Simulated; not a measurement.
# AlSiH (singlet): wB97M-V, B2PLYP, RKS PBE0 over a scan of the scale of all distances, cc-pVTZ

Aim: run AlSiH (singlet) with these functionals over a scan of the scale of all distances, and hold them against the top wave-function level at the same points.

The runs use an electronic-structure code, Gaussian basis; cc-pVTZ, all electrons in the functionals, frozen cores in the correlation of double hybrids and RPA.

Plan: wB97M-V, B2PLYP, RKS PBE0, at 0.874; 1.000; 1.121; 1.326; 1.518; 1.747; 1.973; 2.399 (not every functional at every point).

19 further runs of the same task are left out: 2 for a known fault of the program, 14 that didn't finish, 3 set aside as unsound or not needed.

### Step 1. The geometry

The geometry derives from a PBE0/def2-TZVP stationary point (not a proven minimum). All distances are scaled together.

3 atoms, charge 0, spin multiplicity 1.

Atoms are counted from 1 here; the program's logs count them from 0.

Bond lengths: Si1–Al2 2.354 Å, Al2–H3 1.595 Å. Angles: Si1–Al2–H3 180.0°.

Geometry (Å):

```xyz
3
charge 0, multiplicity 1
Si    0.0000    0.0000    2.1008
Al    0.0000    0.0000   -0.2530
H     0.0000    0.0000   -1.8478
```

No dispersion term is added; wB97M-V holds VV10 nonlocal correlation.

The geometry shown and the zero of energy belong to the point 1.000. The yardstick, UCCSD(T), and other wave-function levels (R restricted, U unrestricted, valence and pair active spaces) come from earlier runs.

### Step 2. wB97M-V, 0.874

File in.yaml:

```yaml
crystal:
  periodic: [false, false, false]
  atoms:
    - {symbol: Si, position_ang: [0.000000, 0.000000, 1.836103]}
    - {symbol: Al, position_ang: [0.000000, 0.000000, -0.221121]}
    - {symbol: H, position_ang: [0.000000, 0.000000, -1.614982]}
basis:
  gaussian: {orbitals: cc-pVTZ}
magnetization: {spin_polarized: true, initial_magnetization: 0}
hamiltonian: {xc: {name: wB97M-V}}
output: {forces: true, orbitals: {seedname: orbitals}}
```

Launch:

```sh
$ dft run in.yaml --threads 1 --pin off --events-out ev --progress --plain --max-ram 2393MiB
```

What it wrote (excerpt; [...] marks lines left out):

```text
Functional definition: wB97M-V
  name "wB97M-V"
  cite "Mardirossian & Head-Gordon, J. Chem. Phys. 144, 214110 (2016) doi:10.1063/1.4952647"
  cite "Becke, J. Chem. Phys. 107, 8554 (1997) doi:10.1063/1.475007"
  cite "Vydrov & Van Voorhis, J. Chem. Phys. 133, 244103 (2010) doi:10.1063/1.3521275"
  # Of w^i u^j: cxij and so on, Table III.
[...]
  gx(w, u) = 1 - cx + cx01*u + cx10*w
  gss(w, u) = css00 + css04*u^4 + css10*w + css20*w^2 + css43*w^4*u^3
  gos(w, u) = cos00 + cos10*w + (cos20 + cos21*u)*w^2 + (cos60 + cos61*u)*w^6
[...]
      + integral(e_c_pw_mod_opposite_spin*gos(b97_w_opposite, b97_u_opposite)) + vv10(b, c)
617 factors; their error is unknown
136 factors; integrals over basis functions are off by at most 1.0e-4 eV
[...]
mean field -14486.03420460 eV, -532.3519380325 hartree, gradient 2.9e-5 eV, S^2 1.002572; 6 other end points of the search recorded, 0 dependent functions left out
[...]
reference -14486.03424090 eV, -532.3519393665 hartree; 14, 14 occupied and 68, 68 virtual orbitals, 617 factors
Total energy: -14486.03424090 eV, -532.3519393665 hartree
Atom 0 at     0.000000     0.000000     1.836103 Å, force     0.000000    -0.000000     4.976754 eV/Å
Atom 1 at     0.000000     0.000000    -0.221121 Å, force    -0.000000     0.000000    -1.175773 eV/Å
Atom 2 at     0.000000     0.000000    -1.614982 Å, force     0.000000    -0.000000    -3.800981 eV/Å
Dipole moment:    -0.000000    -0.000000    -0.462338 e Å
```

Run time: 30 s. Hardware: 1 thread of Arm Neoverse V2, shared host; peak memory 0.28 GiB.

From the report: ⟨S²⟩ of the determinant 1.003 (pure singlet: 0.00). The determinant is far from a pure spin state, so its energy mixes those of several spin states (harmless only where they are near-degenerate, as at dissociation).

### Step 3. wB97M-V, 1.000

File in.yaml:

```yaml
crystal:
  periodic: [false, false, false]
  atoms:
    - {symbol: Si, position_ang: [0.000000, 0.000000, 2.100805]}
    - {symbol: Al, position_ang: [0.000000, 0.000000, -0.252999]}
    - {symbol: H, position_ang: [0.000000, 0.000000, -1.847805]}
basis:
  gaussian: {orbitals: cc-pVTZ}
magnetization: {spin_polarized: true, initial_magnetization: 0}
hamiltonian: {xc: {name: wB97M-V}}
output: {forces: true, orbitals: {seedname: orbitals}}
```

Launched as before.

What it wrote:

```text
Functional definition: wB97M-V
  name "wB97M-V"
  cite "Mardirossian & Head-Gordon, J. Chem. Phys. 144, 214110 (2016) doi:10.1063/1.4952647"
  cite "Becke, J. Chem. Phys. 107, 8554 (1997) doi:10.1063/1.475007"
  cite "Vydrov & Van Voorhis, J. Chem. Phys. 133, 244103 (2010) doi:10.1063/1.3521275"
  # Of w^i u^j: cxij and so on, Table III.
  parameter omega = 0.3/bohr
  parameter cx = 0.15
  parameter cx01 = 1.007
  parameter cx10 = 0.259
  parameter css00 = 0.443
  parameter css04 = -1.437
  parameter css10 = -4.535
  parameter css20 = -3.390
  parameter css43 = 4.278
  parameter cos00 = 1.000
  parameter cos10 = 1.358
  parameter cos20 = 2.924
  parameter cos21 = -8.812
  parameter cos60 = -1.390
  parameter cos61 = 9.142
  parameter b = 6.0
  parameter c = 0.01
  gx(w, u) = 1 - cx + cx01*u + cx10*w
  gss(w, u) = css00 + css04*u^4 + css10*w + css20*w^2 + css43*w^4*u^3
  gos(w, u) = cos00 + cos10*w + (cos20 + cos21*u)*w^2 + (cos60 + cos61*u)*w^6
  exchange = spin_sum(e_x_unif_sr(omega)*gx(b97_w, b97_u_x)) + cx*exact_x_sr(omega) + exact_x_lr(omega)
  correlation = spin_sum(e_c_pw_mod_same_spin*gss(b97_w, b97_u_same))
      + integral(e_c_pw_mod_opposite_spin*gos(b97_w_opposite, b97_u_opposite)) + vv10(b, c)
617 factors; their error is unknown
136 factors; integrals over basis functions are off by at most 1.1e-4 eV
mean field evaluation 1: about -14486.1583 eV, gradient 5.5e0 eV
mean field evaluation 2: about -14486.4423 eV, gradient 2.2e0 eV
mean field evaluation 4: about -14486.4952 eV, gradient 2.9e-1 eV
mean field evaluation 8: about -14486.5205 eV, gradient 6.9e-2 eV
mean field evaluation 16: about -14486.5206 eV, gradient 1.3e-5 eV
mean field evaluation 32: about -14486.4146 eV, gradient 8.2e-1 eV
mean field -14486.92098005 eV, -532.3845264290 hartree, gradient 2.7e-5 eV, S^2 1.002348; 5 other end points of the search recorded, 0 dependent functions left out
the calculation of the forces begins
reference -14486.92101695 eV, -532.3845277850 hartree; 14, 14 occupied and 68, 68 virtual orbitals, 617 factors
Total energy: -14486.92101695 eV, -532.3845277850 hartree
Atom 0 at     0.000000     0.000000     2.100805 Å, force     0.000000    -0.000000    -0.228289 eV/Å
Atom 1 at     0.000000     0.000000    -0.252999 Å, force    -0.000000     0.000000     0.134302 eV/Å
Atom 2 at     0.000000     0.000000    -1.847805 Å, force    -0.000000     0.000000     0.093987 eV/Å
Dipole moment:    -0.000000     0.000000    -0.349484 e Å
```

Wall time 22 s (1 thread of Arm Neoverse V2, shared host).

From the report: ⟨S²⟩ of the determinant 1.002 (pure singlet: 0.00). The determinant is far from a pure spin state, so its energy mixes those of several spin states (harmless only where they are near-degenerate, as at dissociation).

### Step 4. wB97M-V, 1.121

File in.yaml:

```yaml
crystal:
  periodic: [false, false, false]
  atoms:
    - {symbol: Si, position_ang: [0.000000, 0.000000, 2.355002]}
    - {symbol: Al, position_ang: [0.000000, 0.000000, -0.283612]}
    - {symbol: H, position_ang: [0.000000, 0.000000, -2.071390]}
basis:
  gaussian: {orbitals: cc-pVTZ}
magnetization: {spin_polarized: true, initial_magnetization: 0}
hamiltonian: {xc: {name: wB97M-V}}
output: {orbitals: {seedname: orbitals}}
```

Same command.

What it wrote:

```text
Functional definition: wB97M-V
  name "wB97M-V"
  cite "Mardirossian & Head-Gordon, J. Chem. Phys. 144, 214110 (2016) doi:10.1063/1.4952647"
  cite "Becke, J. Chem. Phys. 107, 8554 (1997) doi:10.1063/1.475007"
  cite "Vydrov & Van Voorhis, J. Chem. Phys. 133, 244103 (2010) doi:10.1063/1.3521275"
  # Of w^i u^j: cxij and so on, Table III.
  parameter omega = 0.3/bohr
  parameter cx = 0.15
  parameter cx01 = 1.007
  parameter cx10 = 0.259
  parameter css00 = 0.443
  parameter css04 = -1.437
  parameter css10 = -4.535
  parameter css20 = -3.390
  parameter css43 = 4.278
  parameter cos00 = 1.000
  parameter cos10 = 1.358
  parameter cos20 = 2.924
  parameter cos21 = -8.812
  parameter cos60 = -1.390
  parameter cos61 = 9.142
  parameter b = 6.0
  parameter c = 0.01
  gx(w, u) = 1 - cx + cx01*u + cx10*w
  gss(w, u) = css00 + css04*u^4 + css10*w + css20*w^2 + css43*w^4*u^3
  gos(w, u) = cos00 + cos10*w + (cos20 + cos21*u)*w^2 + (cos60 + cos61*u)*w^6
  exchange = spin_sum(e_x_unif_sr(omega)*gx(b97_w, b97_u_x)) + cx*exact_x_sr(omega) + exact_x_lr(omega)
  correlation = spin_sum(e_c_pw_mod_same_spin*gss(b97_w, b97_u_same))
      + integral(e_c_pw_mod_opposite_spin*gos(b97_w_opposite, b97_u_opposite)) + vv10(b, c)
617 factors; their error is unknown
136 factors; integrals over basis functions are off by at most 1.2e-4 eV
mean field evaluation 1: about -14485.6586 eV, gradient 5.4e0 eV
mean field evaluation 2: about -14485.9432 eV, gradient 2.1e0 eV
mean field evaluation 4: about -14485.9859 eV, gradient 2.6e-1 eV
mean field evaluation 8: about -14486.0098 eV, gradient 9.0e-2 eV
mean field evaluation 16: about -14486.0101 eV, gradient 1.9e-5 eV
mean field evaluation 32: about -14485.7919 eV, gradient 1.3e0 eV
mean field evaluation 64: about -14485.3344 eV, gradient 4.3e0 eV
mean field -14486.41513447 eV, -532.3659369469 hartree, gradient 1.1e-5 eV, S^2 1.002489; 6 other end points of the search recorded, 0 dependent functions left out
reference -14486.41517202 eV, -532.3659383270 hartree; 14, 14 occupied and 68, 68 virtual orbitals, 617 factors
Total energy: -14486.41517202 eV, -532.3659383270 hartree
```

It took 21 s on 1 thread of Arm Neoverse V2, shared host.

From the report: ⟨S²⟩ of the determinant 1.002 (pure singlet: 0.00). The determinant is far from a pure spin state, so its energy mixes those of several spin states (harmless only where they are near-degenerate, as at dissociation).

From 1.000: +11.7 kcal/mol.

### Step 5. wB97M-V, 1.326

File in.yaml:

```yaml
crystal:
  periodic: [false, false, false]
  atoms:
    - {symbol: Si, position_ang: [0.000000, 0.000000, 2.785667]}
    - {symbol: Al, position_ang: [0.000000, 0.000000, -0.335477]}
    - {symbol: H, position_ang: [0.000000, 0.000000, -2.450190]}
basis:
  gaussian: {orbitals: cc-pVTZ}
magnetization: {spin_polarized: true, initial_magnetization: 0}
hamiltonian: {xc: {name: wB97M-V}}
output: {orbitals: {seedname: orbitals}}
```

Same command.

What it wrote:

```text
Functional definition: wB97M-V
  name "wB97M-V"
  cite "Mardirossian & Head-Gordon, J. Chem. Phys. 144, 214110 (2016) doi:10.1063/1.4952647"
  cite "Becke, J. Chem. Phys. 107, 8554 (1997) doi:10.1063/1.475007"
  cite "Vydrov & Van Voorhis, J. Chem. Phys. 133, 244103 (2010) doi:10.1063/1.3521275"
  # Of w^i u^j: cxij and so on, Table III.
  parameter omega = 0.3/bohr
  parameter cx = 0.15
  parameter cx01 = 1.007
  parameter cx10 = 0.259
  parameter css00 = 0.443
  parameter css04 = -1.437
  parameter css10 = -4.535
  parameter css20 = -3.390
  parameter css43 = 4.278
  parameter cos00 = 1.000
  parameter cos10 = 1.358
  parameter cos20 = 2.924
  parameter cos21 = -8.812
  parameter cos60 = -1.390
  parameter cos61 = 9.142
  parameter b = 6.0
  parameter c = 0.01
  gx(w, u) = 1 - cx + cx01*u + cx10*w
  gss(w, u) = css00 + css04*u^4 + css10*w + css20*w^2 + css43*w^4*u^3
  gos(w, u) = cos00 + cos10*w + (cos20 + cos21*u)*w^2 + (cos60 + cos61*u)*w^6
  exchange = spin_sum(e_x_unif_sr(omega)*gx(b97_w, b97_u_x)) + cx*exact_x_sr(omega) + exact_x_lr(omega)
  correlation = spin_sum(e_c_pw_mod_same_spin*gss(b97_w, b97_u_same))
      + integral(e_c_pw_mod_opposite_spin*gos(b97_w_opposite, b97_u_opposite)) + vv10(b, c)
617 factors; their error is unknown
136 factors; integrals over basis functions are off by at most 1.3e-4 eV
mean field evaluation 1: about -14484.0079 eV, gradient 6.3e0 eV
mean field evaluation 2: about -14484.4461 eV, gradient 2.5e0 eV
mean field evaluation 4: about -14484.5048 eV, gradient 1.5e-1 eV
mean field evaluation 8: about -14484.5268 eV, gradient 2.1e-2 eV
mean field evaluation 16: about -14484.5269 eV, gradient 3.1e-5 eV
mean field evaluation 32: about -14485.0167 eV, gradient 2.0e-5 eV
mean field evaluation 64: about -14484.9992 eV, gradient 5.9e-1 eV
mean field -14485.01665785 eV, -532.3145438791 hartree, gradient 1.7e-5 eV, S^2 1.003188; 8 other end points of the search recorded, 0 dependent functions left out
reference -14485.01669736 eV, -532.3145453312 hartree; 14, 14 occupied and 68, 68 virtual orbitals, 617 factors
Total energy: -14485.01669736 eV, -532.3145453312 hartree
```

It took 38 s on 1 thread of Arm Neoverse V2, shared host; peak memory 0.27 GiB.

From the report: ⟨S²⟩ of the determinant 1.003 (pure singlet: 0.00). The determinant is far from a pure spin state, so its energy mixes those of several spin states (harmless only where they are near-degenerate, as at dissociation).

From 1.000: +43.9 kcal/mol.

### Step 6. wB97M-V, 1.518

File in.yaml:

```yaml
crystal:
  periodic: [false, false, false]
  atoms:
    - {symbol: Si, position_ang: [0.000000, 0.000000, -3.189021]}
    - {symbol: Al, position_ang: [0.000000, 0.000000, 0.384053]}
    - {symbol: H, position_ang: [0.000000, 0.000000, 2.804968]}
basis:
  gaussian: {orbitals: cc-pVTZ}
magnetization: {spin_polarized: true, initial_magnetization: 0}
hamiltonian: {xc: {name: wB97M-V}}
output: {orbitals: {seedname: orbitals}}
```

Launched as before.

What it wrote:

```text
Functional definition: wB97M-V
  name "wB97M-V"
  cite "Mardirossian & Head-Gordon, J. Chem. Phys. 144, 214110 (2016) doi:10.1063/1.4952647"
  cite "Becke, J. Chem. Phys. 107, 8554 (1997) doi:10.1063/1.475007"
  cite "Vydrov & Van Voorhis, J. Chem. Phys. 133, 244103 (2010) doi:10.1063/1.3521275"
  # Of w^i u^j: cxij and so on, Table III.
  parameter omega = 0.3/bohr
  parameter cx = 0.15
  parameter cx01 = 1.007
  parameter cx10 = 0.259
  parameter css00 = 0.443
  parameter css04 = -1.437
  parameter css10 = -4.535
  parameter css20 = -3.390
  parameter css43 = 4.278
  parameter cos00 = 1.000
  parameter cos10 = 1.358
  parameter cos20 = 2.924
  parameter cos21 = -8.812
  parameter cos60 = -1.390
  parameter cos61 = 9.142
  parameter b = 6.0
  parameter c = 0.01
  gx(w, u) = 1 - cx + cx01*u + cx10*w
  gss(w, u) = css00 + css04*u^4 + css10*w + css20*w^2 + css43*w^4*u^3
  gos(w, u) = cos00 + cos10*w + (cos20 + cos21*u)*w^2 + (cos60 + cos61*u)*w^6
  exchange = spin_sum(e_x_unif_sr(omega)*gx(b97_w, b97_u_x)) + cx*exact_x_sr(omega) + exact_x_lr(omega)
  correlation = spin_sum(e_c_pw_mod_same_spin*gss(b97_w, b97_u_same))
      + integral(e_c_pw_mod_opposite_spin*gos(b97_w_opposite, b97_u_opposite)) + vv10(b, c)
617 factors; their error is unknown
136 factors; integrals over basis functions are off by at most 1.3e-4 eV
mean field evaluation 1: about -14482.4525 eV, gradient 8.1e0 eV
mean field evaluation 2: about -14483.1844 eV, gradient 4.0e0 eV
mean field evaluation 4: about -14483.3808 eV, gradient 2.4e-1 eV
mean field evaluation 8: about -14483.4054 eV, gradient 1.6e-2 eV
mean field evaluation 16: about -14483.4054 eV, gradient 2.5e-5 eV
mean field evaluation 32: about -14483.9589 eV, gradient 1.3e-5 eV
mean field -14483.95894343 eV, -532.2756735911 hartree, gradient 1.3e-5 eV, S^2 1.003660; 6 other end points of the search recorded, 0 dependent functions left out
reference -14483.95898486 eV, -532.2756751136 hartree; 14, 14 occupied and 68, 68 virtual orbitals, 617 factors
Total energy: -14483.95898486 eV, -532.2756751136 hartree
```

Wall time 31 s (1 thread of Arm Neoverse V2, shared host); peak memory 0.27 GiB.

From the report: ⟨S²⟩ of the determinant 1.004 (pure singlet: 0.00). The determinant is far from a pure spin state, so its energy mixes those of several spin states (harmless only where they are near-degenerate, as at dissociation).

From 1.000: +68.3 kcal/mol.

[end of part 1 of 3]
